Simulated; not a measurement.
**C³⁺ in [He] 2s1: an all-electron calculation**

What are the levels of the carbon ion C3+, how large are its shells, and how does its energy divide?

The numbers are computed with a radial shooting solver on a logarithmic mesh, Libxc functionals (non-relativistic Kohn-Sham, BP86, spin-unpolarised, spherical densities, point nucleus), except any that are marked as measured or tabulated.

## (1) Starting point

```
element       : carbon (Z = 6)
charge        : +3
electrons     : 3
configuration : [He] 2s1
```

The outer shells:

C³⁺
```
[He] core
2s [↑ ]
```

## (2) The calculation

Input:

```text
Z 6
configuration [He] 2s1
relativity non-relativistic
functional b88,p86
spin unpolarised
nucleus point
```

Q: Predict the outcome of this run.

**Answer**, as computed:

| quantity | value |
| --- | --- |
| total energy | -34.73413 hartree |
| exchange-correlation share of it | 11.38 % |
| −T/E | 0.9986 |
| highest occupied level | 2s, -56.144 eV |
| most extended occupied level | 2s, <r> = 1.28 bohr |
| radius at density 0.001 e/bohr³ | 2.46 bohr |
| maxima of the radial density | 2 |
| ionisation energy, NIST | 64.494 (exp.) eV |

2 principal shells are occupied and 2 maxima appear in the radial density. The ratio −T/E is 0.9986; for a non-relativistic Coulomb system it is 1 up to the kinetic part of correlation. Minus the highest eigenvalue, 56.144 eV, is 87 % of the tabulated ionisation energy (64.494 eV); the potential of a semilocal functional falls off too fast, so its top eigenvalue is too shallow. Spin polarisation and multiplet splitting are left out.

**Sources of the measured values.**

From NIST: ionisation energy of C³⁺ 64.4935 eV.

Run time: the run behind this took 0.04 s (wall time) on one thread (processor not recorded).
